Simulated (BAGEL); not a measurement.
# HF/def2-TZVP (density fitting with cc-pvqz-jkfit) run of CH2N2 (cyanamide)

Aim: the vertical singlet–triplet gap of CH2N2 (cyanamide) at HF/def2-TZVP (density fitting with cc-pvqz-jkfit), from 2 runs. 

The calculation is run with BAGEL 1.2.2.

**The experiment to reproduce.**

From NIST CCCBDB, for the gas: dipole moment 4.32 D.

How close the calculation comes is told below.

## 1. Starting point

CH2N2: 5 atoms, total charge 0, spin state singlet. SMILES: `N#CN`. The coordinates come from a PBE0-D4/def2-TZVP relaxation.

Bond lengths: N1–C2 1.154 Å, C2–N3 1.335 Å, N3–H4 1.009 Å, N3–H5 1.009 Å. Angles: N1–C2–N3 177.4°, C2–N3–H4 115.2°, C2–N3–H5 115.2°, H4–N3–H5 113.6°.

## 2. A single-point energy at HF/def2-TZVP (density fitting with cc-pvqz-jkfit)

The input, job.json:

```json
{ "bagel" : [

{
  "title" : "molecule",
  "basis" : "def2-tzvp.json",
  "df_basis" : "cc-pvqz-jkfit",
  "angstrom" : "true",
  "geometry" : [
    { "atom" : "N", "xyz" : [       0.447810,      -1.270520,       1.345510 ] },
    { "atom" : "C", "xyz" : [       0.216740,      -0.523780,       0.496350 ] },
    { "atom" : "N", "xyz" : [      -0.007960,       0.313840,      -0.518670 ] },
    { "atom" : "H", "xyz" : [      -0.900000,       0.205110,      -0.976640 ] },
    { "atom" : "H", "xyz" : [       0.243420,       1.275350,      -0.346570 ] }
  ]
},

{ "title" : "hf" },

{ "title" : "print", "file" : "orbitals.molden", "orbitals" : "true" }

]}
```

The basis set def2-TZVP is read from a file made from the Basis Set Exchange's data (not shown).

The run is started by

```bash
$ BAGEL_NUM_THREADS=1 BAGEL job.json > job.out
```

Standard output:

```text
* using 1 threads per process

  ===============================================================
  ===============================================================

  *** Geometry ***

  { "atom" : "N", "xyz" : [      0.846238,     -2.400935,      2.542645 ] },
  { "atom" : "C", "xyz" : [      0.409579,     -0.989801,      0.937966 ] },
  { "atom" : "N", "xyz" : [     -0.015042,      0.593072,     -0.980144 ] },
  { "atom" : "H", "xyz" : [     -1.700754,      0.387602,     -1.845582 ] },
  { "atom" : "H", "xyz" : [      0.459997,      2.410062,     -0.654922 ] },

  Number of auxiliary basis functions:      420

  Since a DF basis is specified, we compute 2- and 3-index integrals:
    o Being stored without compression. Storage requirement is 0.037 GB

  Number of basis functions:      105
  Number of electrons      :       22

    * METHOD: MOLECULE                             0.16

  *** RHF ***

  === Nuclear Repulsion ===
    59.5965203002

      * DIIS with orbital gradients will be used.

  === RHF iteration (def2-tzvp.json) ===
      0       -147.81254615          0.02030958           0.04
      1       -147.91505613          0.01371554           0.04
      2       -147.96813084          0.00295288           0.04
      3       -147.97121771          0.00128578           0.04
      4       -147.97187918          0.00025652           0.04
      5       -147.97192551          0.00012290           0.04
      6       -147.97193730          0.00005927           0.04
      7       -147.97194175          0.00002384           0.04
      8       -147.97194254          0.00001311           0.03
      9       -147.97194268          0.00000590           0.04
     10       -147.97194271          0.00000223           0.04
     11       -147.97194272          0.00000060           0.04
     12       -147.97194272          0.00000020           0.04
     13       -147.97194272          0.00000007           0.04
     14       -147.97194272          0.00000003           0.04
     15       -147.97194272          0.00000002           0.04
     16       -147.97194272          0.00000001           0.04
    * SCF iteration converged.

    * Permanent dipole moment:
           (    0.671743,    -1.374684,     1.116052) a.u.

    * METHOD: HF                                   0.70

    * METHOD: PRINT                                0.02

  ===============================================================
```

Run time: 1.1 s. Hardware: 1 thread of Arm Neoverse V2, shared host; peak memory 0.1 GiB.

## 3. The triplet, same level

The input, input.json:

```json
{ "bagel" : [

{
  "title" : "molecule",
  "basis" : "def2-tzvp.json",
  "df_basis" : "cc-pvqz-jkfit",
  "angstrom" : true,
  "geometry" : [
    { "atom" : "N", "xyz" : [       0.447810,      -1.270520,       1.345510 ] },
    { "atom" : "C", "xyz" : [       0.216740,      -0.523780,       0.496350 ] },
    { "atom" : "N", "xyz" : [      -0.007960,       0.313840,      -0.518670 ] },
    { "atom" : "H", "xyz" : [      -0.900000,       0.205110,      -0.976640 ] },
    { "atom" : "H", "xyz" : [       0.243420,       1.275350,      -0.346570 ] }
  ]
},

{
  "title" : "uhf",
  "nopen" : 2
},

{
  "title" : "print",
  "file" : "orbitals.molden",
  "orbitals" : true
}

]}
```

The basis set def2-TZVP is read from a file made from the Basis Set Exchange's data (not shown).

The run is started by

```bash
$ BAGEL_NUM_THREADS=1 BAGEL input.json > input.out
```

Standard output:

```text
* using 1 threads per process

  ===============================================================
  ===============================================================

  *** Geometry ***

  { "atom" : "N", "xyz" : [      0.846238,     -2.400935,      2.542645 ] },
  { "atom" : "C", "xyz" : [      0.409579,     -0.989801,      0.937966 ] },
  { "atom" : "N", "xyz" : [     -0.015042,      0.593072,     -0.980144 ] },
  { "atom" : "H", "xyz" : [     -1.700754,      0.387602,     -1.845582 ] },
  { "atom" : "H", "xyz" : [      0.459997,      2.410062,     -0.654922 ] },

  Number of auxiliary basis functions:      420

  Since a DF basis is specified, we compute 2- and 3-index integrals:
    o Being stored without compression. Storage requirement is 0.037 GB

  Number of basis functions:      105
  Number of electrons      :       22

    * METHOD: MOLECULE                             0.16

  *** Open-shell HF ***

  === Nuclear Repulsion ===
    59.5965203002

      * DIIS with orbital gradients will be used.

  === UHF iteration (def2-tzvp.json) ===
      0       -147.59797432          0.03238600           0.08
      1       -147.70842883          0.01907975           0.08
      2       -147.73587380          0.01178674           0.08
      3       -147.75102216          0.00278622           0.08
      4       -147.75337810          0.00150351           0.07
      5       -147.75526299          0.00100729           0.08
      6       -147.75656305          0.00040250           0.08
      7       -147.75690423          0.00024959           0.08
      8       -147.75704970          0.00011411           0.08
      9       -147.75710493          0.00009742           0.08
     10       -147.75714275          0.00006306           0.08
     11       -147.75715070          0.00003872           0.08
     12       -147.75715295          0.00002505           0.08
     13       -147.75715394          0.00001876           0.08
     14       -147.75715427          0.00001585           0.08
     15       -147.75715459          0.00001311           0.08
     16       -147.75715498          0.00000993           0.08
     17       -147.75715522          0.00000643           0.08
     18       -147.75715533          0.00000368           0.08
     19       -147.75715536          0.00000172           0.08
     20       -147.75715536          0.00000095           0.08
     21       -147.75715536          0.00000078           0.08
     22       -147.75715536          0.00000072           0.08
     23       -147.75715536          0.00000071           0.07
     24       -147.75715536          0.00000071           0.08
     25       -147.75715536          0.00000066           0.07
     26       -147.75715536          0.00000052           0.07
     27       -147.75715536          0.00000026           0.08
     28       -147.75715536          0.00000011           0.07
     29       -147.75715536          0.00000006           0.08
     30       -147.75715536          0.00000003           0.08
     31       -147.75715536          0.00000001           0.08
     32       -147.75715536          0.00000001           0.07
    * SCF iteration converged.

    * S^2 (UHF) is 2.0280

    * Permanent dipole moment:
           (    0.598183,    -1.242630,     1.025174) a.u.

    * METHOD: UHF                                  2.68

    * METHOD: PRINT                                0.02

  ===============================================================
```

Run time: 3.3 s. Hardware: 1 thread of Arm Neoverse V2, shared host; peak memory 0.1 GiB.

## 4. Results

At HF/def2-TZVP (density fitting with cc-pvqz-jkfit):

```
                                        quantity          value
                           singlet: total energy  -147.97194 Eh
                          singlet: dipole moment         4.81 D
                            singlet: HOMO energy      -11.33 eV
                            singlet: LUMO energy        2.70 eV
                          singlet: HOMO–LUMO gap       14.03 eV
                           triplet: total energy  -147.75716 Eh
                          triplet: dipole moment         4.37 D
                                   triplet: ⟨S²⟩          2.028
vertical energy of the triplet above the singlet       5.845 eV
```

**Reading.** At this shape the triplet lies 5.84 eV (564 kJ/mol) above the singlet. At HF/def2-TZVP: Experiment gives 4.32 D for the dipole moment (NIST CCCBDB), so the computed value is 0.49 D (11 %) too high.
